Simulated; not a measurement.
**The cluster Rb2Cl (doublet): a spread of methods and bases**

How do the results and run time of the cluster Rb2Cl (doublet) respond when the settings are drawn wide?

Program: an electronic-structure code, Gaussian basis. Level of theory: the settings change from run to run. These are calculated values, not measurements.

1 further run of the same task is left out (set aside as unsound or not needed). Runs told in other sessions of the task aren't counted.

## Step 1: The geometry

An earlier PBE-D4 in a triple-zeta def2 set relaxation fixed the geometry. Rb takes a core potential in def2 sets; no spin-orbit term is included.

3 atoms, charge 0, spin multiplicity 2.

Atoms are counted from 1 here; the program's logs count them from 0.

Bond lengths: Rb1–Cl3 3.031 Å, Rb2–Cl3 3.031 Å. Angles: Rb1–Cl3–Rb2 94.4°.

## Step 2: RPBE/def2-SVP

Options: coordinates scaled by 1.12, the search for lower states set to off.

in.yaml

```yaml
crystal:
  periodic: [false, false, false]
  atoms:
    - {symbol: Rb, position_ang: [-1.787941, -1.521084, 1.133106]}
    - {symbol: Rb, position_ang: [2.338570, 1.124474, 0.247166]}
    - {symbol: Cl, position_ang: [-0.550640, 0.396609, -1.380272]}
basis:
  gaussian: {orbitals: def2-SVP}
magnetization: {spin_polarized: true, initial_magnetization: 1}
hamiltonian: {xc: {name: RPBE}}
scf: {lower_state_search: off}
output: {forces: true}
```

Started as:

```sh
$ dft run in.yaml --threads 4 --pin off --events-out ev --progress --plain --max-ram 3916MiB
```

What it wrote:

```text
Functional definition: RPBE
  name "RPBE"
  cite "Hammer, Hansen & Nørskov, Phys. Rev. B 59, 7413 (1999) doi:10.1103/PhysRevB.59.7413"
  cite "Perdew, Burke & Ernzerhof, Phys. Rev. Lett. 77, 3865 (1996) doi:10.1103/PhysRevLett.77.3865"
  parameter kappa = 0.804
  parameter beta = 0.06672455060314922
  exchange = rpbe_x(kappa = kappa, mu = beta*pi^2/3)
  correlation = pbe_c(beta = beta)
these checks for a lower state are left out or cut short: stability, starts, cluster_reference, orbital_swaps, neighbouring_geometries, increment
735 factors; their error is unknown
mean field evaluation 1: about -13830.9818 eV, gradient 1.6e1 eV
mean field evaluation 2: about -13769.3756 eV, gradient 8.0e1 eV
mean field evaluation 4: about -13832.7845 eV, gradient 1.6e0 eV
mean field evaluation 8: about -13832.7924 eV, gradient 1.7e-2 eV
mean field evaluation 16: about -13832.7924 eV, gradient 1.1e-5 eV
mean field -13832.79244352 eV, -508.3457460960 hartree, gradient 9.5e-7 eV, S^2 0.750111; 0 other end points of the search recorded, 0 dependent functions left out
the calculation of the forces begins
reference -13832.79249440 eV, -508.3457479659 hartree; 18, 17 occupied and 48, 49 virtual orbitals, 735 factors
Total energy: -13832.79249440 eV, -508.3457479659 hartree
Atom 0 at    -1.787941    -1.521084     1.133106 Å, force     0.204330     0.297260    -0.376222 eV/Å
Atom 1 at     2.338570     1.124474     0.247166 Å, force    -0.448584    -0.121331    -0.236045 eV/Å
Atom 2 at    -0.550640     0.396609    -1.380272 Å, force     0.244254    -0.175929     0.612267 eV/Å
Dipole moment:     0.241154    -0.173727     0.604557 e Å
Checks for a lower state left out: stability, starts, cluster_reference, orbital_swaps, neighbouring_geometries, increment
```

It took 0.35 s on 4 threads of AMD EPYC 9B45, shared host.

Largest force 0.682 eV/Å, dipole 3.24 D, ⟨S²⟩ 0.750.

## Step 3: PBE0/def2-mTZVP

This run has the search for lower states set to off.

in.yaml

```yaml
crystal:
  periodic: [false, false, false]
  atoms:
    - {symbol: Rb, position_ang: [-1.596376, -1.358110, 1.011702]}
    - {symbol: Rb, position_ang: [2.088009, 1.003995, 0.220684]}
    - {symbol: Cl, position_ang: [-0.491643, 0.354116, -1.232386]}
basis:
  gaussian: {orbitals: def2-mTZVP}
magnetization: {spin_polarized: true, initial_magnetization: 1}
hamiltonian: {xc: {name: PBE0}}
scf: {lower_state_search: off}
output: {forces: true}
```

The command is unchanged.

What it wrote:

```text
Functional definition: PBE0
  name "PBE0"
  cite "Adamo & Barone, J. Chem. Phys. 110, 6158 (1999) doi:10.1063/1.478522"
  cite "Perdew, Burke & Ernzerhof, Phys. Rev. Lett. 77, 3865 (1996) doi:10.1103/PhysRevLett.77.3865"
  parent pbe
  parameter a = 0.25
  parameter kappa = 0.804
  parameter beta = 0.06672455060314922
  exchange = (1 - a)*pbe_x(kappa = kappa, mu = beta*pi^2/3) + a*exact_x
  correlation = pbe_c(beta = beta)
these checks for a lower state are left out or cut short: stability, starts, cluster_reference, orbital_swaps, neighbouring_geometries, increment
869 factors; integrals over basis functions are off by at most 2.1e-4 eV
mean field evaluation 1: about -13830.8227 eV, gradient 1.6e1 eV
mean field evaluation 2: about -13829.8998 eV, gradient 2.2e1 eV
mean field evaluation 4: about -13832.6707 eV, gradient 4.7e-1 eV
mean field evaluation 8: about -13832.6812 eV, gradient 2.1e-2 eV
mean field evaluation 16: about -13832.6812 eV, gradient 1.8e-5 eV
mean field -13832.68120419 eV, -508.3416581259 hartree, gradient 2.7e-6 eV, S^2 0.750145; 0 other end points of the search recorded, 0 dependent functions left out
the calculation of the forces begins
reference -13832.68124761 eV, -508.3416597217 hartree; 18, 17 occupied and 70, 71 virtual orbitals, 869 factors
Total energy: -13832.68124761 eV, -508.3416597217 hartree
Atom 0 at    -1.596376    -1.358110     1.011702 Å, force     0.007730     0.005077    -0.001903 eV/Å
Atom 1 at     2.088009     1.003995     0.220684 Å, force    -0.007986    -0.004968     0.001411 eV/Å
Atom 2 at    -0.491643     0.354116    -1.232386 Å, force     0.000256    -0.000109     0.000491 eV/Å
Dipole moment:     0.164893    -0.118798     0.413394 e Å
Checks for a lower state left out: stability, starts, cluster_reference, orbital_swaps, neighbouring_geometries, increment
```

Wall time 0.6 s (4 threads of AMD EPYC 9B45, shared host).

Largest force 0.010 eV/Å, dipole 2.21 D, ⟨S²⟩ 0.750.

## Step 4: wB97M-V/def2-mTZVPP

Set apart from the defaults: finite nuclei, a point charge of 0.50 e beside it.

in.yaml

```yaml
crystal:
  periodic: [false, false, false]
  atoms:
    - {symbol: Rb, position_ang: [-1.596376, -1.358110, 1.011702]}
    - {symbol: Rb, position_ang: [2.088009, 1.003995, 0.220684]}
    - {symbol: Cl, position_ang: [-0.491643, 0.354116, -1.232386]}
basis:
  gaussian: {orbitals: def2-mTZVPP, nuclear_model: gaussian, point_charges: [{charge: 0.50, position_ang: [5.553, 0.219, 0.646]}]}
magnetization: {spin_polarized: true, initial_magnetization: 1}
hamiltonian: {xc: {name: wB97M-V}}
scf: {omitted_lower_state_checks: [starts]}
```

Launched as before.

What it wrote:

```text
Functional definition: wB97M-V
  name "wB97M-V"
  cite "Mardirossian & Head-Gordon, J. Chem. Phys. 144, 214110 (2016) doi:10.1063/1.4952647"
  cite "Becke, J. Chem. Phys. 107, 8554 (1997) doi:10.1063/1.475007"
  cite "Vydrov & Van Voorhis, J. Chem. Phys. 133, 244103 (2010) doi:10.1063/1.3521275"
  # Of w^i u^j: cxij and so on, Table III.
  parameter omega = 0.3/bohr
  parameter cx = 0.15
  parameter cx01 = 1.007
  parameter cx10 = 0.259
  parameter css00 = 0.443
  parameter css04 = -1.437
  parameter css10 = -4.535
  parameter css20 = -3.390
  parameter css43 = 4.278
  parameter cos00 = 1.000
  parameter cos10 = 1.358
  parameter cos20 = 2.924
  parameter cos21 = -8.812
  parameter cos60 = -1.390
  parameter cos61 = 9.142
  parameter b = 6.0
  parameter c = 0.01
  gx(w, u) = 1 - cx + cx01*u + cx10*w
  gss(w, u) = css00 + css04*u^4 + css10*w + css20*w^2 + css43*w^4*u^3
  gos(w, u) = cos00 + cos10*w + (cos20 + cos21*u)*w^2 + (cos60 + cos61*u)*w^6
  exchange = spin_sum(e_x_unif_sr(omega)*gx(b97_w, b97_u_x)) + cx*exact_x_sr(omega) + exact_x_lr(omega)
  correlation = spin_sum(e_c_pw_mod_same_spin*gss(b97_w, b97_u_same))
      + integral(e_c_pw_mod_opposite_spin*gos(b97_w_opposite, b97_u_opposite)) + vv10(b, c)
these checks for a lower state are left out or cut short: starts
910 factors; their error is unknown
402 factors; integrals over basis functions are off by at most 3.7e-5 eV
mean field evaluation 1: about -13831.8085 eV, gradient 1.5e1 eV
mean field evaluation 2: about -13832.8702 eV, gradient 1.2e1 eV
mean field evaluation 4: about -13833.4821 eV, gradient 3.7e-1 eV
mean field evaluation 8: about -13833.5268 eV, gradient 8.7e-2 eV
mean field evaluation 16: about -13833.5273 eV, gradient 1.2e-4 eV
mean field -13833.52734408 eV, -508.3727531933 hartree, gradient 4.3e-5 eV, S^2 0.750281; 0 other end points of the search recorded, 0 dependent functions left out
reference -13833.52742280 eV, -508.3727560862 hartree; 18, 17 occupied and 75, 76 virtual orbitals, 910 factors
Total energy: -13833.52742280 eV, -508.3727560862 hartree
Checks for a lower state left out: starts
```

Wall time 3.6 s (4 threads of AMD EPYC 9B45, shared host); peak memory 0.67 GiB.

⟨S²⟩ 0.750.

## Step 5: The runs in one table

```csv
level,charge,multiplicity,geometry,functions,energy (eV),time
RPBE/def2-SVP,0,2,scaled,66,-13832.792,0.35 s
PBE0/def2-mTZVP,0,2,relaxed,88,-13832.681,0.6 s
wB97M-V/def2-mTZVPP,0,2,"relaxed, point charge",93,-13833.527,3.6 s
```

## Step 6: Results

| quantity | value |
| --- | --- |
| runs | 3 |
| quickest | RPBE/def2-SVP, 0.35 s |
| slowest | wB97M-V/def2-mTZVPP, 3.6 s |

**Reading.** The runs differ in state or geometry as well as level, so their energies can't be set against each other. Run time spans a factor of 10, from RPBE/def2-SVP to wB97M-V/def2-mTZVPP. The jobs differ in tasks and options as well as level. At the PBE-D4/def2-TZVP geometry and in the same state, the sound runs without point charges leave forces up to 0.01 eV/Å (PBE0/def2-mTZVP), against 0.7 eV/Å where the atoms were moved.
